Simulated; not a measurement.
With r²SCAN (plane waves, PAW), ZrS$_{2}$ in the CdI2 type structure (P-3m1) relaxes to a = 3.691 Å, c = 6.099 Å. Zr has 6 nearest neighbours from 2.57 Å (octahedral); S has 3 nearest neighbours from 2.57 Å (trigonal pyramidal). Against the elements it lies at -1.80 eV/atom, with no fitted shifts.

The Kohn–Sham gap is 1.37 eV (indirect). The valence maximum lies on the K–Γ line, 78 % of the way from K and the conduction minimum at L (3 equivalent valleys).

Measured, for comparison: gap (eV) 1.70 [fundamental, indirect; temperature not stated; as given in Miłosz Rybak, Tomasz Woźniak, Magdalena Birowska et al., Nanomaterials (2022), arXiv:2210.12074] against 1.37 (no spin–orbit coupling); a (Å) 3.662 [temperature not stated; as given in Torbjörn Björkman, The Journal of Chemical Physics (2014), arXiv:1406.2436] against 3.691; c (Å) 5.805 [temperature not stated; as given in Torbjörn Björkman, The Journal of Chemical Physics (2014), arXiv:1406.2436] against 6.099. The calculation is for a static lattice.

Symmetry was held in the r²SCAN relaxation. No spin polarisation was allowed. A crystal of weakly bound layers computed without a dispersion correction: the cell and the soft elastic constants depend strongly on that. The references are the lowest solids computed at this level, not always the standard phases. Spin–orbit coupling is left out wherever it is not named.

Potentials: the earlier of the program's two PAW sets. The files were generated under PBE; for other functionals the program regenerates the frozen cores, and for LDA and PBEsol the local potential too.
